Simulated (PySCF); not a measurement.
# PH3: electronic excitations at several levels of theory

Aim: compute the electronic excitations of PH3 (`P`) at several levels, and see how far they spread and what each costs.

Computed with PySCF 2.14.0, with density-fitted response routines of our own, on a single molecule in the gas phase. Atoms are numbered from 0 throughout.

**Measured values to compare with.**

NIST CCCBDB Release 22 (SRD 101), experimental dipoles reports, for the gas: dipole moment 0.58 D.

From NIST CCCBDB Release 22 (SRD 101), experimental polarizabilities, for the gas: polarisability 4.237 Å³.

How close the calculation comes is told below.

## Step 1: The molecule as given

4 atoms, charge 0, multiplicity 1; geometry from: GFN2-xTB. The atoms were then displaced at random by about 0.03 Å, so the start is not that level's minimum.

Bonds of the start (Å): P0–H1 1.47, P0–H2 1.30, P0–H3 1.33.

## Step 2: Optimising the geometry at PBE0-D3(BJ)/def2-SVP

What the job is given:

```
{"job": {"xc": "PBE0", "basis": "def2-SVP", "d3": "d3bj", "grid": 1, "shake": 0.03, "kind": "geom"}, "charge": 0, "multiplicity": 1}
P      0.055920    -0.072270     0.577490
H     -0.470050     1.048500    -0.220250
H      1.093530    -0.134580    -0.210480
H     -0.575640    -0.922540    -0.222950
```

Launch:

```bash
> OMP_NUM_THREADS=1 python probes_run.py task.json out
```

The driver reads the jobs from task.json and runs them one after another.

Output:

```text
step   0  E = -342.88337523  max force = 0.059870
step   1  E = -342.89726285  max force = 0.001589
step   2  E = -342.89729330  max force = 0.000234
step   3  E = -342.89729362  max force = 0.000049
optimisation converged
```

Wall time 1.3 s (1 thread of Arm Neoverse V1, shared host); peak memory 0.22 GiB.

Step by step:

```tsv
step	energy from step 0 (eV)	largest force component (eV/Å)
0	0.0000	3.0786
1	-0.3779	0.0817
2	-0.3787	0.0120
3	-0.3787	0.0025
```

Distances of close pairs at the start and the end, largest changes first:

```tsv
bond	before (Å)	after (Å)	change (Å)
P0–H2	1.304	1.429	+0.125
P0–H3	1.328	1.429	+0.101
P0–H1	1.473	1.429	-0.044
```

The next job starts from the end point, and lists it.

```tsv
at the end point	value
point group (found at 0.08 Å tolerance)	C3v
rotational constants (GHz, main isotopes)	131.4, 131.4, 116.8
dipole moment (D)	0.91
```

## Step 3: Ultraviolet spectrum: PBE0/def2-SVPD

What the job is given:

```
{"job": {"kind": "uv", "xc": "PBE0", "basis": "def2-SVPD", "ip": true}, "charge": 0, "multiplicity": 1}
P      0.028278    -0.029998     0.566707
H     -0.480656     1.067216    -0.194062
H      1.217165    -0.121078    -0.220784
H     -0.661027    -0.997030    -0.228051
```

Level: TDDFT PBE0/def2-SVPD, vertical, gas phase, core orbitals frozen in the response.

Output:

```text
coarse grid: 3488 points
cycle   1  E = -342.8608947095  dE = -1.956e-01  |g| = 6.466e-02  |ddm| = 1.618e+00
cycle   2  E = -342.8618679404  dE = -9.732e-04  |g| = 5.018e-02  |ddm| = 3.317e-01
cycle   3  E = -342.8627743438  dE = -9.064e-04  |g| = 4.734e-03  |ddm| = 1.034e-01
cycle   4  E = -342.8627814805  dE = -7.137e-06  |g| = 7.279e-04  |ddm| = 9.744e-03
final grid: 28048 points
cycle   5  E = -342.8995430633  dE = -3.743e-06  |g| = 1.799e-03  |ddm| = 3.247e-02
cycle   6  E = -342.8995433871  dE = -3.237e-07  |g| = 1.542e-03  |ddm| = 6.032e-03
cycle   7  E = -342.8995442127  dE = -8.256e-07  |g| = 3.558e-05  |ddm| = 3.021e-03
cycle   8  E = -342.8995442131  dE = -4.855e-10  |g| = 1.471e-05  |ddm| = 9.359e-05
converged SCF energy = -342.8995442131

Static polarisability (au): isotropic 29.696, principal 29.501 29.502 30.085

Singlet excitations
state   eV       nm        f      main configurations
  1   7.2533    170.9   0.14264   H->L 1.00
  2   7.4055    167.4   0.06962   H->L+1 0.94
  3   7.4061    167.4   0.06964   H->L+2 0.94
  4   9.6820    128.1   0.00000   H-1->L+2 0.50, H-2->L+1 0.50
  5   9.7853    126.7   0.02223   H->L+3 0.82
  6   9.7855    126.7   0.02222   H->L+4 0.82
  7   9.9989    124.0   0.04678   H->L+5 0.70, H-1->L+1 0.15, H-2->L+2 0.15
  8  10.1189    122.5   0.06782   H-1->L 0.87
  9  10.1194    122.5   0.06761   H-2->L 0.88
 10  10.5107    118.0   0.13835   H->L+6 0.60, H-2->L+1 0.10, H-1->L+2 0.10

Triplet excitations (Tamm-Dancoff, eV): 5.8869 5.8874 6.8425 8.5193
Vertical ionisation energy (delta-SCF) = 10.4791 eV
```

Wall time 1.4 s (1 thread of Arm Neoverse V1, shared host); peak memory 0.24 GiB.

The orbitals next to the gap, with their largest atomic shares:

```tsv
orbital	eV	atoms
HOMO−3	-17.96	P0 49 %, H1 17 %, H2 17 %
HOMO−2	-10.71	P0 49 %, H1 28 %, H2 19 %
HOMO−1	-10.70	P0 49 %, H3 30 %, H2 15 %
HOMO	-7.84	P0 72 %, H1 9 %, H2 9 %
LUMO	0.82	P0 58 %, H2 14 %, H3 14 %
LUMO+1	0.84	P0 63 %, H3 18 %, H2 12 %
LUMO+2	0.84	P0 63 %, H1 18 %, H2 12 %
```

With each of the 10 states as a Gaussian band of 0.4 eV half-width at 1/e, the curve within the window shown has maxima at 169 nm (ε 11,000), 122 nm (ε 10,000) L/(mol cm). Beyond the last state computed it falls off for lack of states. The curve at chosen wavelengths:

```
 nm  ε (L/mol/cm)
115          3501
118          7808
121         10255
124          9605
126          7492
129          3698
132          1240
135           287
138            46
141             5
143             1
146             3
149            28
152           170
155           707
158          2096
160          3656
163          6701
166          9585
169         10978
172         10300
175          8076
177          6270
180          3787
183          1995
186           929
```

Further results of this job:

```tsv
property	computed	measured
dipole moment (D)	0.66	0.58
polarisability (Å³)	4.40	4.24
HOMO–LUMO gap (eV)	8.65	–
−ε(HOMO) (eV)	7.84	–
```

Measured: gas; NIST CCCBDB Release 22 (SRD 101), experimental dipoles; gas; NIST CCCBDB Release 22 (SRD 101), experimental polarizabilities.

## Step 4: TDDFT and polarisability: BHandHLYP/def2-SVPD

What the job is given:

```
{"job": {"kind": "uv", "xc": "BHandHLYP", "basis": "def2-SVPD", "ip": true}, "charge": 0, "multiplicity": 1}
P      0.028278    -0.029998     0.566707
H     -0.480656     1.067216    -0.194062
H      1.217165    -0.121078    -0.220784
H     -0.661027    -0.997030    -0.228051
```

With the program's defaults for keys left out, this is: TDDFT BHandHLYP/def2-SVPD, vertical, gas phase, core orbitals frozen in the response.

Output:

```text
coarse grid: 3488 points
cycle   1  E = -343.0017985953  dE = -2.276e-01  |g| = 7.751e-02  |ddm| = 1.591e+00
cycle   2  E = -343.0050100498  dE = -3.211e-03  |g| = 3.122e-02  |ddm| = 2.294e-01
cycle   3  E = -343.0053725349  dE = -3.625e-04  |g| = 8.973e-03  |ddm| = 7.555e-02
cycle   4  E = -343.0054130764  dE = -4.054e-05  |g| = 1.342e-03  |ddm| = 2.294e-02
cycle   5  E = -343.0054138961  dE = -8.197e-07  |g| = 2.529e-04  |ddm| = 3.365e-03
final grid: 28048 points
cycle   6  E = -343.0291415404  dE = -3.704e-07  |g| = 2.396e-04  |ddm| = 3.934e-03
cycle   7  E = -343.0291415581  dE = -1.778e-08  |g| = 1.161e-04  |ddm| = 8.846e-04
cycle   8  E = -343.0291415628  dE = -4.619e-09  |g| = 1.563e-05  |ddm| = 2.965e-04
cycle   9  E = -343.0291415629  dE = -1.505e-10  |g| = 3.441e-06  |ddm| = 5.336e-05
converged SCF energy = -343.0291415629

Static polarisability (au): isotropic 29.243, principal 29.151 29.152 29.427

Singlet excitations
state   eV       nm        f      main configurations
  1   7.3977    167.6   0.14632   H->L 0.99
  2   7.4985    165.3   0.07874   H->L+1 0.94
  3   7.4992    165.3   0.07877   H->L+2 0.94
  4   9.9892    124.1   0.00000   H-1->L+2 0.49, H-2->L+1 0.49
  5  10.0031    123.9   0.02395   H->L+3 0.80
  6  10.0034    123.9   0.02391   H->L+4 0.80
  7  10.2636    120.8   0.05414   H->L+5 0.71, H-1->L+1 0.14, H-2->L+2 0.14
  8  10.4053    119.2   0.13033   H-1->L 0.91
  9  10.4060    119.1   0.13007   H-2->L 0.91
 10  10.7092    115.8   0.07744   H->L+6 0.62, H->L+3 0.11, H-2->L+1 0.09

Triplet excitations (Tamm-Dancoff, eV): 5.9631 5.9636 6.9978 8.7468
Vertical ionisation energy (delta-SCF) = 10.4285 eV
```

Wall time 1.4 s (1 thread of Arm Neoverse V1, shared host); peak memory 0.24 GiB.

Key values: HOMO -8.89 eV, LUMO 1.34 eV; lowest singlet 7.40 eV.

## Step 5: Excited states and response: CAM-B3LYP/def2-SVPD

What the job is given:

```
{"job": {"kind": "uv", "xc": "CAM-B3LYP", "basis": "def2-SVPD", "ip": true}, "charge": 0, "multiplicity": 1}
P      0.028278    -0.029998     0.566707
H     -0.480656     1.067216    -0.194062
H      1.217165    -0.121078    -0.220784
H     -0.661027    -0.997030    -0.228051
```

With the program's defaults for keys left out, this is: TDDFT CAM-B3LYP/def2-SVPD, vertical, gas phase, core orbitals frozen in the response.

Output:

```text
coarse grid: 3488 points
cycle   1  E = -342.9959449806  dE = -2.321e-01  |g| = 7.680e-02  |ddm| = 1.627e+00
cycle   2  E = -342.9988489869  dE = -2.904e-03  |g| = 3.583e-02  |ddm| = 2.482e-01
cycle   3  E = -342.9993123421  dE = -4.634e-04  |g| = 7.384e-03  |ddm| = 7.620e-02
cycle   4  E = -342.9993429950  dE = -3.065e-05  |g| = 1.896e-03  |ddm| = 2.217e-02
cycle   5  E = -342.9993446133  dE = -1.618e-06  |g| = 2.886e-04  |ddm| = 4.379e-03
final grid: 28048 points
cycle   6  E = -343.0370243770  dE = -7.092e-07  |g| = 2.033e-04  |ddm| = 7.338e-03
cycle   7  E = -343.0370243944  dE = -1.737e-08  |g| = 7.943e-05  |ddm| = 8.294e-04
cycle   8  E = -343.0370243969  dE = -2.515e-09  |g| = 2.754e-05  |ddm| = 2.324e-04
cycle   9  E = -343.0370243972  dE = -3.162e-10  |g| = 2.935e-06  |ddm| = 6.391e-05
converged SCF energy = -343.0370243972

Static polarisability (au): isotropic 29.612, principal 29.486 29.487 29.863

Singlet excitations
state   eV       nm        f      main configurations
  1   7.2220    171.7   0.13835   H->L 0.99
  2   7.3817    168.0   0.06989   H->L+1 0.94
  3   7.3823    167.9   0.06991   H->L+2 0.94
  4   9.7092    127.7   0.00000   H-1->L+2 0.49, H-2->L+1 0.49
  5   9.8358    126.1   0.01903   H->L+3 0.79
  6   9.8361    126.1   0.01900   H->L+4 0.79
  7  10.1057    122.7   0.09387   H-1->L 0.90
  8  10.1063    122.7   0.09365   H-2->L 0.90
  9  10.1076    122.7   0.04546   H->L+5 0.69, H-2->L+2 0.15, H-1->L+1 0.14
 10  10.5476    117.5   0.14385   H->L+6 0.49, H->L+3 0.13, H-2->L+1 0.13

Triplet excitations (Tamm-Dancoff, eV): 5.9580 5.9585 6.8498 8.6314
Vertical ionisation energy (delta-SCF) = 10.5603 eV
```

Wall time 1.7 s (1 thread of Arm Neoverse V1, shared host); peak memory 0.24 GiB.

Key values: HOMO -9.17 eV, LUMO 1.51 eV; lowest singlet 7.22 eV.

## Step 6: TDDFT and polarisability: wB97X-D/def2-SVPD

What the job is given:

```
{"job": {"kind": "uv", "xc": "wB97X-D", "basis": "def2-SVPD", "ip": true}, "charge": 0, "multiplicity": 1}
P      0.028278    -0.029998     0.566707
H     -0.480656     1.067216    -0.194062
H      1.217165    -0.121078    -0.220784
H     -0.661027    -0.997030    -0.228051
```

With the program's defaults for keys left out, this is: TDDFT wB97X-D/def2-SVPD, vertical, gas phase, core orbitals frozen in the response.

Output:

```text
coarse grid: 3488 points
cycle   1  E = -342.9890134787  dE = -2.508e-01  |g| = 9.245e-02  |ddm| = 1.610e+00
cycle   2  E = -342.9933382374  dE = -4.325e-03  |g| = 4.021e-02  |ddm| = 2.460e-01
cycle   3  E = -342.9939191694  dE = -5.809e-04  |g| = 7.468e-03  |ddm| = 7.915e-02
cycle   4  E = -342.9939613077  dE = -4.214e-05  |g| = 2.337e-03  |ddm| = 2.267e-02
cycle   5  E = -342.9939645281  dE = -3.220e-06  |g| = 3.956e-04  |ddm| = 5.261e-03
final grid: 28048 points
cycle   6  E = -343.0329316538  dE = -1.697e-05  |g| = 1.293e-03  |ddm| = 3.160e-02
cycle   7  E = -343.0329324363  dE = -7.825e-07  |g| = 5.114e-04  |ddm| = 4.541e-03
cycle   8  E = -343.0329325388  dE = -1.025e-07  |g| = 1.469e-04  |ddm| = 1.422e-03
cycle   9  E = -343.0329325517  dE = -1.281e-08  |g| = 1.814e-05  |ddm| = 5.133e-04
cycle  10  E = -343.0329325520  dE = -3.955e-10  |g| = 4.975e-06  |ddm| = 1.359e-04
converged SCF energy = -343.0329325520

Static polarisability (au): isotropic 29.601, principal 29.435 29.441 29.927

Singlet excitations
state   eV       nm        f      main configurations
  1   7.4441    166.6   0.15929   H->L 0.99
  2   7.4469    166.5   0.07284   H->L+2 0.94
  3   7.4471    166.5   0.07269   H->L+1 0.94
  4   9.7308    127.4   0.00000   H-1->L+2 0.50, H-2->L+1 0.49
  5   9.9247    124.9   0.02320   H->L+4 0.43, H->L+3 0.37, H-1->L+1 0.08
  6   9.9253    124.9   0.02321   H->L+3 0.43, H->L+4 0.37, H-2->L+1 0.08
  7  10.1264    122.4   0.04569   H->L+5 0.70, H-2->L+2 0.15, H-1->L+1 0.15
  8  10.3242    120.1   0.07875   H-1->L 0.45, H-2->L 0.42
  9  10.3245    120.1   0.07820   H-2->L 0.45, H-1->L 0.42
 10  10.7083    115.8   0.37917   H-1->L+1 0.27, H-2->L+2 0.27, H->L+7 0.12

Triplet excitations (Tamm-Dancoff, eV): 6.1438 6.1439 7.2466 8.7981
Vertical ionisation energy (delta-SCF) = 10.5803 eV
```

Wall time 1.6 s (1 thread of Arm Neoverse V1, shared host); peak memory 0.25 GiB.

In short: HOMO -9.74 eV, LUMO 2.49 eV; lowest singlet 7.44 eV.

## Step 7: Ultraviolet spectrum: LC-wPBE/def2-SVPD

What the job is given:

```
{"job": {"kind": "uv", "xc": "LC-wPBE", "basis": "def2-SVPD", "ip": true}, "charge": 0, "multiplicity": 1}
P      0.028278    -0.029998     0.566707
H     -0.480656     1.067216    -0.194062
H      1.217165    -0.121078    -0.220784
H     -0.661027    -0.997030    -0.228051
```

With the program's defaults for keys left out, this is: TDDFT LC-wPBE/def2-SVPD, vertical, gas phase, core orbitals frozen in the response.

Output:

```text
coarse grid: 3488 points
cycle   1  E = -342.8740601004  dE = -2.729e-01  |g| = 1.067e-01  |ddm| = 1.606e+00
cycle   2  E = -342.8802621643  dE = -6.202e-03  |g| = 3.336e-02  |ddm| = 1.837e-01
cycle   3  E = -342.8807623830  dE = -5.002e-04  |g| = 8.516e-03  |ddm| = 7.699e-02
cycle   4  E = -342.8808313395  dE = -6.896e-05  |g| = 2.573e-03  |ddm| = 2.466e-02
cycle   5  E = -342.8808355806  dE = -4.241e-06  |g| = 5.393e-04  |ddm| = 6.459e-03
final grid: 28048 points
cycle   6  E = -342.9311294174  dE = -7.811e-06  |g| = 1.437e-03  |ddm| = 4.255e-02
cycle   7  E = -342.9311300133  dE = -5.959e-07  |g| = 5.519e-04  |ddm| = 2.684e-03
cycle   8  E = -342.9311300998  dE = -8.655e-08  |g| = 1.035e-04  |ddm| = 1.535e-03
cycle   9  E = -342.9311301111  dE = -1.124e-08  |g| = 1.907e-05  |ddm| = 4.034e-04
cycle  10  E = -342.9311301114  dE = -3.433e-10  |g| = 3.385e-06  |ddm| = 5.904e-05
converged SCF energy = -342.9311301114

Static polarisability (au): isotropic 29.059, principal 28.980 28.981 29.217

Singlet excitations
state   eV       nm        f      main configurations
  1   7.5150    165.0   0.07399   H->L+1 0.93
  2   7.5156    165.0   0.07401   H->L+2 0.93
  3   7.7364    160.3   0.15868   H->L 0.98
  4   9.8938    125.3   0.00000   H-1->L+2 0.49, H-2->L+1 0.49
  5  10.1308    122.4   0.02051   H->L+3 0.74
  6  10.1310    122.4   0.02049   H->L+4 0.74
  7  10.3582    119.7   0.06107   H->L+5 0.71, H-1->L+1 0.14, H-2->L+2 0.14
  8  10.6376    116.6   0.08604   H-1->L 0.85
  9  10.6381    116.5   0.08561   H-2->L 0.85
 10  10.8959    113.8   0.43043   H-2->L+1 0.18, H-1->L+2 0.18, H-1->L+1 0.13

Triplet excitations (Tamm-Dancoff, eV): 5.9218 5.9223 7.2764 8.7122
Vertical ionisation energy (delta-SCF) = 10.5055 eV
```

It took 2.2 s on 1 thread of Arm Neoverse V1, shared host; peak memory 0.25 GiB.

This run: HOMO -10.56 eV, LUMO 2.70 eV; lowest singlet 7.51 eV.

## Step 8: Ultraviolet spectrum: PBE0/6-31G*

What the job is given:

```
{"job": {"kind": "uv", "xc": "PBE0", "basis": "6-31G*"}, "charge": 0, "multiplicity": 1}
P      0.028278    -0.029998     0.566707
H     -0.480656     1.067216    -0.194062
H      1.217165    -0.121078    -0.220784
H     -0.661027    -0.997030    -0.228051
```

Method: TDDFT PBE0/6-31G*, vertical, gas phase, core orbitals frozen in the response.

Output:

```text
coarse grid: 3488 points
cycle   1  E = -342.9926335608  dE = -1.866e-01  |g| = 8.324e-02  |ddm| = 1.506e+00
cycle   2  E = -342.9943257804  dE = -1.692e-03  |g| = 6.937e-02  |ddm| = 2.579e-01
cycle   3  E = -342.9961433743  dE = -1.818e-03  |g| = 3.124e-03  |ddm| = 1.001e-01
cycle   4  E = -342.9961465114  dE = -3.137e-06  |g| = 9.474e-04  |ddm| = 6.463e-03
final grid: 28048 points
cycle   5  E = -342.9794871732  dE = -3.623e-06  |g| = 2.308e-03  |ddm| = 1.086e-02
cycle   6  E = -342.9794880241  dE = -8.508e-07  |g| = 1.786e-03  |ddm| = 6.416e-03
cycle   7  E = -342.9794891925  dE = -1.168e-06  |g| = 6.970e-05  |ddm| = 2.761e-03
cycle   8  E = -342.9794891944  dE = -1.890e-09  |g| = 1.047e-05  |ddm| = 1.005e-04
cycle   9  E = -342.9794891944  dE = -4.053e-11  |g| = 3.102e-07  |ddm| = 1.678e-05
converged SCF energy = -342.9794891944

Static polarisability (au): isotropic 20.770, principal 18.572 21.868 21.870

Singlet excitations
state   eV       nm        f      main configurations
  1   7.7421    160.1   0.12277   H->L 0.95
  2   7.7428    160.1   0.12279   H->L+1 0.95
  3   9.6047    129.1   0.10984   H->L+2 0.97
  4   9.9569    124.5   0.00000   H-1->L+1 0.50, H-2->L 0.50
  5  11.0298    112.4   0.23434   H-1->L 0.29, H-2->L+1 0.29, H-2->L 0.15
  6  11.0300    112.4   0.23439   H-2->L 0.29, H-1->L+1 0.29, H-1->L 0.15
  7  11.6625    106.3   0.64169   H-2->L+1 0.46, H-1->L 0.46
  8  13.1465     94.3   0.77519   H-1->L+2 0.91
  9  13.1474     94.3   0.77536   H-2->L+2 0.91
 10  13.9217     89.1   0.01159   H->L+3 0.98

Triplet excitations (Tamm-Dancoff, eV): 5.9915 5.9921 8.4613 9.1086
```

Run time: 0.5 s. Hardware: 1 thread of Arm Neoverse V1, shared host; peak memory 0.25 GiB.

Key values: HOMO -7.78 eV, LUMO 1.05 eV; lowest singlet 7.74 eV.

## Step 9: TDDFT and polarisability: PBE0/def2-SVP

What the job is given:

```
{"job": {"kind": "uv", "xc": "PBE0", "basis": "def2-SVP"}, "charge": 0, "multiplicity": 1}
P      0.028278    -0.029998     0.566707
H     -0.480656     1.067216    -0.194062
H      1.217165    -0.121078    -0.220784
H     -0.661027    -0.997030    -0.228051
```

With the program's defaults for keys left out, this is: TDDFT PBE0/def2-SVP, vertical, gas phase, core orbitals frozen in the response.

Output:

```text
coarse grid: 3488 points
cycle   1  E = -342.8571844462  dE = -2.003e-01  |g| = 6.827e-02  |ddm| = 1.516e+00
cycle   2  E = -342.8583438694  dE = -1.159e-03  |g| = 5.485e-02  |ddm| = 2.767e-01
cycle   3  E = -342.8594038735  dE = -1.060e-03  |g| = 2.456e-03  |ddm| = 1.035e-01
cycle   4  E = -342.8594053717  dE = -1.498e-06  |g| = 3.443e-04  |ddm| = 3.999e-03
final grid: 28048 points
cycle   5  E = -342.8961756230  dE = -3.537e-06  |g| = 1.706e-03  |ddm| = 1.339e-02
cycle   6  E = -342.8961760274  dE = -4.044e-07  |g| = 1.341e-03  |ddm| = 5.803e-03
cycle   7  E = -342.8961766216  dE = -5.942e-07  |g| = 4.376e-05  |ddm| = 2.528e-03
cycle   8  E = -342.8961766223  dE = -7.499e-10  |g| = 1.211e-05  |ddm| = 7.148e-05
converged SCF energy = -342.8961766223

Static polarisability (au): isotropic 22.273, principal 20.210 23.304 23.306

Singlet excitations
state   eV       nm        f      main configurations
  1   7.8854    157.2   0.11139   H->L 0.95
  2   7.8861    157.2   0.11141   H->L+1 0.95
  3   8.3228    149.0   0.10905   H->L+2 0.98
  4  10.0408    123.5   0.00000   H-1->L+1 0.50, H-2->L 0.50
  5  10.8356    114.4   0.04612   H-1->L 0.34, H-2->L+1 0.34, H-1->L+2 0.15
  6  10.8357    114.4   0.04616   H-2->L 0.34, H-1->L+1 0.34, H-2->L+2 0.15
  7  11.4826    108.0   0.75723   H-1->L+2 0.70
  8  11.4834    108.0   0.75724   H-2->L+2 0.70
  9  11.7501    105.5   0.58077   H-2->L+1 0.48, H-1->L 0.48
 10  15.3866     80.6   0.00921   H->L+3 0.98

Triplet excitations (Tamm-Dancoff, eV): 6.1110 6.1116 7.6143 8.7914
```

Run time: 0.57 s. Hardware: 1 thread of Arm Neoverse V1, shared host; peak memory 0.25 GiB.

In short: HOMO -7.77 eV, LUMO 1.24 eV; lowest singlet 7.89 eV.

## Step 10: Ultraviolet spectrum: PBE0/def2-TZVP

What the job is given:

```
{"job": {"kind": "uv", "xc": "PBE0", "basis": "def2-TZVP"}, "charge": 0, "multiplicity": 1}
P      0.028278    -0.029998     0.566707
H     -0.480656     1.067216    -0.194062
H      1.217165    -0.121078    -0.220784
H     -0.661027    -0.997030    -0.228051
```

Method: TDDFT PBE0/def2-TZVP, vertical, gas phase, core orbitals frozen in the response.

Output:

```text
coarse grid: 3488 points
cycle   1  E = -343.0133768128  dE = -1.944e-01  |g| = 9.831e-02  |ddm| = 1.171e+00
cycle   2  E = -343.0149208286  dE = -1.544e-03  |g| = 5.334e-02  |ddm| = 1.722e-01
cycle   3  E = -343.0158563705  dE = -9.355e-04  |g| = 1.998e-02  |ddm| = 8.394e-02
cycle   4  E = -343.0159366180  dE = -8.025e-05  |g| = 1.645e-03  |ddm| = 1.765e-02
cycle   5  E = -343.0159372429  dE = -6.249e-07  |g| = 2.344e-04  |ddm| = 1.831e-03
final grid: 28048 points
cycle   6  E = -343.0159691850  dE = -5.452e-06  |g| = 3.095e-03  |ddm| = 1.001e-02
cycle   7  E = -343.0159697169  dE = -5.319e-07  |g| = 2.386e-03  |ddm| = 4.657e-03
cycle   8  E = -343.0159708258  dE = -1.109e-06  |g| = 1.131e-04  |ddm| = 2.292e-03
cycle   9  E = -343.0159708305  dE = -4.757e-09  |g| = 1.974e-05  |ddm| = 1.197e-04
cycle  10  E = -343.0159708307  dE = -1.290e-10  |g| = 3.686e-06  |ddm| = 1.670e-05
converged SCF energy = -343.0159708307

Static polarisability (au): isotropic 26.469, principal 25.628 26.888 26.889

Singlet excitations
state   eV       nm        f      main configurations
  1   7.3770    168.1   0.09105   H->L 0.95
  2   7.3777    168.1   0.09108   H->L+1 0.95
  3   7.6270    162.6   0.14900   H->L+2 0.99
  4   9.5917    129.3   0.00000   H-1->L+1 0.50, H-2->L 0.50
  5  10.2720    120.7   0.00327   H-1->L+2 0.31, H-1->L 0.28, H-2->L+1 0.28
  6  10.2722    120.7   0.00331   H-2->L+2 0.31, H-2->L 0.28, H-1->L+1 0.28
  7  10.7007    115.9   0.24647   H-1->L 0.46, H-2->L+1 0.44
  8  10.7220    115.6   0.57728   H-1->L+2 0.59, H-2->L+1 0.10, H-1->L 0.10
  9  10.7226    115.6   0.57729   H-2->L+2 0.59, H-1->L+1 0.10, H-2->L 0.10
 10  11.4692    108.1   0.00156   H->L+3 0.98

Triplet excitations (Tamm-Dancoff, eV): 5.7850 5.7855 7.1230 8.4392
```

Wall time 0.93 s (1 thread of Arm Neoverse V1, shared host); peak memory 0.25 GiB.

Key values: HOMO -7.88 eV, LUMO 0.74 eV; lowest singlet 7.38 eV.

(Part 1 of 2 ends here.)
